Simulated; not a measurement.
# Bi2Te3, first-principles data

Bi2Te3:
```xyz
5
Lattice="2.2003 1.2704 10.5327 -2.2003 1.2704 10.5327 0.0000 -2.5407 10.5327" Properties=species:S:1:pos:R:3 pbc="T T T"
Bi     0.0000     0.0000    12.5761
Bi     0.0000     0.0000    19.0221
Te     0.0000     0.0000     0.0000
Te     0.0000     0.0000     6.7797
Te     0.0000     0.0000    24.8185
```

Space group R-3m (No. 166); conventional cell a = b = 4.4007 Å, c = 31.5982 Å, α = β = 90.00°, γ = 120.00°.

Method: r²SCAN+D4 (plane waves, PAW). Geometry: relaxed at this level of theory. Other levels are named where they apply.

Cell and energy:

```json
{
  "volume_per_atom": "35.33 Å³",
  "density": "7.53 g/cm³",
  "Formation energy from the elements (no fitted shifts)": "-0.27 eV/atom"
}
```

Electronic structure:

```json
{
 "band_gap": "0.74 eV (direct)",
 "valence_band_maximum": "at Γ",
 "conduction_band_minimum": "at Γ",
 "electron_effective_mass": "0.092, 0.092, 0.50 mₑ (principal values)",
 "hole_effective_mass": "0.15, 0.15, 0.48 mₑ (principal values)",
 "HSE06 gap on the r²SCAN+D4 cell": "0.89 eV",
 "Gap with spin–orbit coupling": "about 0.13 eV on the mesh and path"
}
```

Mechanics:

```json
{
 "Bulk modulus (Birch–Murnaghan fit)": "23.5 GPa",
 "Pressure derivative B′": "12.4",
 "Elastic constants (relaxed ions, GPa)": "C11 = 68.1, C12 = 18.1, C13 = 16.7, C14 = -9.1, C33 = 28.9, C44 = 17.5",
 "mechanical_stability": "stable (all eigenvalues of C positive)",
 "hill_bulk_and_shear_moduli": "27.4 and 17.3 GPa",
 "Young's modulus": "42.9 GPa",
 "Poisson's ratio": "0.24",
 "debye_temperature_from_the_elastic_constants": "153 K"
}
```

Charges:

```json
{
  "bader_charges": "Bi +0.78, Te -0.68 to -0.44 e"
}
```

Measured values beside these (the calculation is for a static lattice, so differences also hold thermal and zero-point effects unless the basis says static lattice):

| quantity | measured | r²SCAN+D4 | basis and source |
|---|---|---|---|
| a (Å) | 4.386 | 4.401 | temperature not stated; as given in Xin Luo, Michael B. Sullivan, Su Ying Quek, Physical Review B (2012), arXiv:1308.1523 |
| c (Å) | 30.497 | 31.598 | temperature not stated; as given in Xin Luo, Michael B. Sullivan, Su Ying Quek, Physical Review B (2012), arXiv:1308.1523 |
| B₀ (GPa) | 37.0 | 23.5 | temperature not stated; sources disagree; as given in Cormac Toher, Corey Oses, Jose J. Plata et al., Physical Review Materials (2017), arXiv:1611.05714 |
| K_Hill (GPa) | 37.0 | 27.4 | temperature not stated; as given in Cormac Toher, Corey Oses, Jose J. Plata et al., Physical Review Materials (2017), arXiv:1611.05714 |
| C11 (GPa) | 68.5 | 68.1 | temperature not stated; as given in arXiv:1811.08464 |
| C12 (GPa) | 21.8 | 18.1 | temperature not stated; as given in arXiv:1811.08464 |
| C13 (GPa) | 27.0 | 16.7 | temperature not stated; as given in arXiv:1811.08464 |
| C33 (GPa) | 47.7 | 28.9 | temperature not stated; as given in arXiv:1811.08464 |
| C44 (GPa) | 27.4 | 17.5 | temperature not stated; as given in arXiv:1811.08464 |

Symmetry was held in the r²SCAN+D4 relaxation. The references are the lowest solids computed at this level, not always the standard phases. Scalar-relativistic: spin–orbit coupling is off unless named, which matters more the heavier the elements.

Potentials: the later of the program's two PAW sets.
